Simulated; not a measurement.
# AlN (triplet): correlated methods under varied settings at distance Al1–N2 = 1.584 Å, part 2 of 2

Gaussian basis; the settings change from run to run.

**5. CASSCF(4,8)/def2-SVP**

File in.yaml:

```yaml
crystal:
  periodic: [false, false, false]
  atoms:
    - {symbol: Al, position_ang: [0.000000, 0.000000, 0.000000]}
    - {symbol: N, position_ang: [0.000000, 0.000000, 1.584000]}
basis:
  gaussian: {orbitals: def2-SVP}
magnetization: {spin_polarized: false, initial_magnetization: 2}
correlation: {active_space: {window: {electrons: 4, orbitals: 8}}}
```

Run with:

```sh
$ dft run in.yaml --threads 1 --pin off --events-out ev --progress --plain --max-ram 2393MiB
```

The log of the run:

```text
Functional definition: HF
  name "HF"
  cite "Fock, Z. Phys. 61, 126 (1930) doi:10.1007/BF01340294"
  parent pbe
  exchange = exact_x
  correlation = 0
298 factors; integrals over basis functions are off by at most 5.7e-4 eV
mean field evaluation 1: about -8054.3917 eV, gradient 2.5e1 eV
mean field evaluation 2: about -8054.3978 eV, gradient 2.5e1 eV
mean field evaluation 4: about -8056.7589 eV, gradient 3.4e0 eV
mean field evaluation 8: about -8056.9588 eV, gradient 2.0e0 eV
mean field evaluation 16: about -8057.4113 eV, gradient 7.0e-5 eV
mean field evaluation 32: about -8057.4166 eV, gradient 3.6e-4 eV
mean field evaluation 64: about -8052.3723 eV, gradient 3.0e1 eV
mean field evaluation 96: about -8057.4113 eV, gradient 2.4e-2 eV
mean field evaluation 128: about -8056.3938 eV, gradient 7.0e0 eV
mean field evaluation 160: about -8057.2813 eV, gradient 4.7e0 eV
mean field evaluation 192: about -8057.3923 eV, gradient 6.1e-4 eV
mean field evaluation 224: about -8057.4113 eV, gradient 6.5e-3 eV
mean field evaluation 256: about -8052.0214 eV, gradient 1.5e-6 eV
mean field -8057.41660667 eV, -296.1045987821 hartree, gradient 1.7e-6 eV, S^2 2.000000; 19 other end points of the search recorded, 0 dependent functions left out
reference -8057.41660667 eV, -296.1045987821 hartree; 11, 9 occupied and 21, 23 virtual orbitals, 298 factors
state -8058.72381368 eV, -296.1526377537 hartree
2 active orbitals were swapped for others, from the solution at -8058.62413466 eV, -296.1489746171 hartree to that at -8058.72381368 eV, -296.1526377537 hartree; typed "places" are swapped only where nearly empty or full, and so, without "given_window_search", are "orbital_numbers", "shells" and a window whose orbitals a file names under [Active]
Total energy: -8058.72381368 eV, -296.1526377537 hartree
```

Wall time 6.5 s (1 thread of Arm Neoverse V1, shared host).

From the report: 784 determinants; active occupations 1.97, 1.00, 1.00, 0.02, 0.01, 0.01, 0.00, 0.00.

**6. CASSCF(4,4)/def2-mTZVP**

File in.yaml:

```yaml
crystal:
  periodic: [false, false, false]
  atoms:
    - {symbol: Al, position_ang: [0.000000, 0.000000, 0.000000]}
    - {symbol: N, position_ang: [0.000000, 0.000000, 1.584000]}
basis:
  gaussian: {orbitals: def2-mTZVP}
magnetization: {spin_polarized: false, initial_magnetization: 2}
correlation: {active_space: {window: {electrons: 4, orbitals: 4}}}
output: {forces: true}
```

Same command.

The log of the run:

```text
Functional definition: HF
  name "HF"
  cite "Fock, Z. Phys. 61, 126 (1930) doi:10.1007/BF01340294"
  parent pbe
  exchange = exact_x
  correlation = 0
347 factors; integrals over basis functions are off by at most 8.5e-4 eV
mean field evaluation 1: about -8058.2311 eV, gradient 2.9e1 eV
mean field evaluation 2: about -8058.2583 eV, gradient 2.9e1 eV
mean field evaluation 4: about -8060.7883 eV, gradient 4.9e0 eV
mean field evaluation 8: about -8061.0301 eV, gradient 1.3e0 eV
mean field evaluation 16: about -8061.4722 eV, gradient 2.1e-1 eV
mean field evaluation 32: about -8061.4920 eV, gradient 3.3e-2 eV
mean field evaluation 64: about -8056.2363 eV, gradient 3.7e-2 eV
mean field evaluation 96: about -8061.0004 eV, gradient 1.5e0 eV
mean field evaluation 128: about -8061.4616 eV, gradient 2.3e0 eV
mean field evaluation 160: about -8056.2950 eV, gradient 4.8e-1 eV
mean field evaluation 192: about -8061.4916 eV, gradient 4.4e-2 eV
mean field evaluation 224: about -8061.4758 eV, gradient 1.7e-6 eV
mean field evaluation 256: about -8061.4829 eV, gradient 7.4e-7 eV
mean field evaluation 288: about -8058.2319 eV, gradient 2.9e1 eV
mean field -8061.49256214 eV, -296.2543873827 hartree, gradient 6.2e-8 eV, S^2 2.000000; 19 other end points of the search recorded, 0 dependent functions left out
reference -8061.49256214 eV, -296.2543873827 hartree; 11, 9 occupied and 30, 32 virtual orbitals, 347 factors
state -8061.95639551 eV, -296.2714329445 hartree
the calculation of the forces begins
Total energy: -8061.95639551 eV, -296.2714329445 hartree
Atom 0 at     0.000000     0.000000     0.000000 Å, force     0.000000    -0.000000    -9.328697 eV/Å
Atom 1 at     0.000000     0.000000     1.584000 Å, force    -0.000000     0.000000     9.328697 eV/Å
Dipole moment:    -0.224799     0.000001    -0.199647 e Å
```

Wall time 3.7 s (1 thread of Arm Neoverse V1, shared host).

From the report: 36 determinants; active occupations 1.91, 1.00, 1.00, 0.09.

**7. CCSDT(Q) on ROHF/6-31G**

File in.yaml:

```yaml
crystal:
  periodic: [false, false, false]
  atoms:
    - {symbol: Al, position_ang: [0.000000, 0.000000, 0.000000]}
    - {symbol: N, position_ang: [0.000000, 0.000000, 1.584000]}
basis:
  gaussian: {orbitals: 6-31G, point_charges: [{charge: -1.00, position_ang: [4.430, 0.042, -0.669]}]}
magnetization: {spin_polarized: false, initial_magnetization: 2}
correlation: {method: ccsdt_q, electrons: all}
```

The command is unchanged.

The log of the run:

```text
Functional definition: HF
  name "HF"
  cite "Fock, Z. Phys. 61, 126 (1930) doi:10.1007/BF01340294"
  parent pbe
  exchange = exact_x
  correlation = 0
458 factors; integrals over basis functions are off by at most 8.6e-8 eV
mean field evaluation 1: about -8056.4319 eV, gradient 2.6e1 eV
mean field evaluation 2: about -8056.4640 eV, gradient 2.6e1 eV
mean field evaluation 4: about -8059.0463 eV, gradient 3.1e0 eV
mean field evaluation 8: about -8059.3476 eV, gradient 2.1e0 eV
mean field evaluation 16: about -8059.7558 eV, gradient 4.0e-2 eV
mean field evaluation 32: about -8059.7568 eV, gradient 2.1e-3 eV
mean field evaluation 64: about -8059.7559 eV, gradient 1.3e-6 eV
mean field evaluation 96: about -8054.4930 eV, gradient 2.8e1 eV
mean field evaluation 128: about -8059.7568 eV, gradient 4.7e-3 eV
mean field evaluation 160: about -8059.7568 eV, gradient 2.0e-3 eV
mean field evaluation 192: about -8059.7560 eV, gradient 2.1e-2 eV
mean field evaluation 224: about -8053.8402 eV, gradient 3.3e1 eV
mean field evaluation 256: about -8059.7566 eV, gradient 1.1e-2 eV
mean field evaluation 288: about -8058.6092 eV, gradient 2.0e0 eV
mean field evaluation 320: about -8059.7417 eV, gradient 1.6e-1 eV
mean field evaluation 352: about -8059.7567 eV, gradient 1.9e-2 eV
mean field evaluation 384: about -8059.4356 eV, gradient 8.6e-1 eV
mean field evaluation 416: about -8054.5531 eV, gradient 9.2e-1 eV
mean field evaluation 448: about -8059.4374 eV, gradient 8.9e-1 eV
mean field evaluation 480: about -8057.5933 eV, gradient 1.7e1 eV
mean field evaluation 512: about -8054.6559 eV, gradient 9.3e-2 eV
mean field evaluation 544: about -8053.3466 eV, gradient 9.4e-4 eV
mean field evaluation 576: about -8053.2447 eV, gradient 1.2e0 eV
mean field evaluation 608: about -8050.0375 eV, gradient 2.1e1 eV
mean field evaluation 640: about -8059.2480 eV, gradient 2.2e0 eV
mean field evaluation 672: about -8059.0587 eV, gradient 1.1e0 eV
mean field evaluation 704: about -8053.7655 eV, gradient 4.8e0 eV
mean field evaluation 736: about -8059.7566 eV, gradient 7.5e-4 eV
mean field evaluation 768: about -8046.0746 eV, gradient 3.5e1 eV
mean field evaluation 800: about -8054.8310 eV, gradient 7.9e-1 eV
mean field -8059.75675824 eV, -296.1905977660 hartree, gradient 4.9e-10 eV, S^2 2.000000; 16 other end points of the search recorded, 0 dependent functions left out
mean field evaluation 832: about -8059.8936 eV, gradient 2.6e-1 eV
mean field evaluation 864: about -8059.9316 eV, gradient 7.0e-4 eV
mean field evaluation 896: about -8059.9310 eV, gradient 6.3e-2 eV
mean field evaluation 928: about -8059.9311 eV, gradient 5.8e-2 eV
mean field evaluation 960: about -8059.9072 eV, gradient 2.7e-1 eV
mean field evaluation 992: about -8059.9218 eV, gradient 4.1e-1 eV
determinant -8059.75675824 eV, -296.1905977660 hartree, with singles and doubles -8063.13361079 eV, -296.3146948081 hartree
determinant -8059.75661004 eV, -296.1905923199 hartree, with singles and doubles -8063.09966652 eV, -296.3134473795 hartree
determinant -8059.75586177 eV, -296.1905648212 hartree, with singles and doubles -8063.20935750 eV, -296.3174784484 hartree
determinant -8059.44179935 eV, -296.1790232403 hartree, with singles and doubles -8062.31659252 eV, -296.2846699408 hartree
determinant -8058.11225277 eV, -296.1301633047 hartree, with singles and doubles -8061.99357409 eV, -296.2727992324 hartree
determinant -8059.75675824 eV, -296.1905977660 hartree, with singles and doubles -8063.14454653 eV, -296.3150966893 hartree
determinant -8059.75661004 eV, -296.1905923199 hartree, with singles and doubles -8063.14732147 eV, -296.3151986663 hartree
determinant -8059.75586177 eV, -296.1905648212 hartree, with singles and doubles -8063.21976913 eV, -296.3178610687 hartree
mean field evaluation 1024: about -8059.0120 eV, gradient 9.8e-1 eV
reference -8059.75586177 eV, -296.1905648212 hartree; 11, 9 occupied and 11, 13 virtual orbitals, 458 factors
second order -2.47492295 eV of doubles, -0.06080497 eV of singles
cycle   1  -2.87468126 eV  change   -3.4e-1 eV  update   1.0e-1
cycle   2  -3.19481283 eV  change   -3.2e-1 eV  update   5.9e-2
cycle   3  -3.37620816 eV  change   -1.8e-1 eV  update   4.9e-2
cycle   4  -3.46817727 eV  change   -9.2e-2 eV  update   3.4e-2
cycle   5  -3.55493146 eV  change   -8.7e-2 eV  update   2.1e-2
cycle   6  -3.59300319 eV  change   -3.8e-2 eV  update   1.1e-2
cycle   7  -3.59229580 eV  change    7.1e-4 eV  update   4.8e-3
cycle   8  -3.59558090 eV  change   -3.3e-3 eV  update   2.5e-3
cycle   9  -3.59866744 eV  change   -3.1e-3 eV  update   1.6e-3
cycle  10  -3.59714099 eV  change    1.5e-3 eV  update   1.1e-3
cycle  11  -3.59872368 eV  change   -1.6e-3 eV  update   8.0e-4
cycle  12  -3.59859157 eV  change    1.3e-4 eV  update   6.1e-4
cycle  13  -3.59857692 eV  change    1.5e-5 eV  update   4.6e-4
cycle  14  -3.59892998 eV  change   -3.5e-4 eV  update   3.0e-4
cycle  15  -3.59880272 eV  change    1.3e-4 eV  update   1.9e-4
cycle  16  -3.59887386 eV  change   -7.1e-5 eV  update   1.1e-4
cycle  17  -3.59883969 eV  change    3.4e-5 eV  update   6.8e-5
cycle  18  -3.59880686 eV  change    3.3e-5 eV  update   4.6e-5
cycle  19  -3.59877802 eV  change    2.9e-5 eV  update   2.7e-5
cycle  20  -3.59876389 eV  change    1.4e-5 eV  update   1.8e-5
cycle  21  -3.59877155 eV  change   -7.7e-6 eV  update   1.1e-5
cycle  22  -3.59877513 eV  change   -3.6e-6 eV  update   5.9e-6
cycle  23  -3.59876964 eV  change    5.5e-6 eV  update   4.0e-6
cycle  24  -3.59876365 eV  change    6.0e-6 eV  update   2.5e-6
cycle  25  -3.59876145 eV  change    2.2e-6 eV  update   1.7e-6
cycle  26  -3.59876008 eV  change    1.4e-6 eV  update   1.3e-6
perturbative correction -0.02244333 eV, -0.0008247771 hartree
Total energy: -8063.37706517 eV, -296.3236415919 hartree
```

Run time: 17 s. Hardware: 1 thread of Arm Neoverse V1, shared host; peak memory 0.27 GiB.

From the report: correlation -3.6212 eV; T1 0.068; largest double amplitude 0.14.

**8. The runs in one table**

Where basis and cores are those of an earlier FCI/6-31G run (-8062.9995 eV), and the state is the same kind, the miss against it is given. † marks a result that the program doubts.

```csv
level,correlated,functions,energy (eV),from FCI (meV),time
"NEVPT4(SD)(4,4)/6-31G",outside noble gas,22,-8062.5679,431.6,1.4 s
"NEVPT2(2,5)/6-31G †",all,22,-8061.9561,,1.1 s
CCSDT(Q)/B on UHF/cc-pVDZ,valence,32,-8066.2932,,8.5 s
"CASSCF(4,8)/def2-SVP",,32,-8058.7238,,6.5 s
"CASSCF(4,4)/def2-mTZVP",,41,-8061.9564,,3.7 s
CCSDT(Q) on ROHF/6-31G (beside a point charge),all,22,-8063.3771,,17 s
```

**9. What came out**

This closing draws on all 2 parts.

| quantity | value |
| --- | --- |
| runs | 6 |
| quickest | NEVPT2(2,5)/6-31G †, 1.1 s |
| slowest | CCSDT(Q) on ROHF/6-31G (beside a point charge), 17 s |

Total energies in different bases, with other cores or another treatment of relativity can't be set against each other. CCSDT(Q) on ROHF/6-31G (beside a point charge) took 15 times as long as NEVPT2(2,5)/6-31G †; the jobs differ in more than the method.
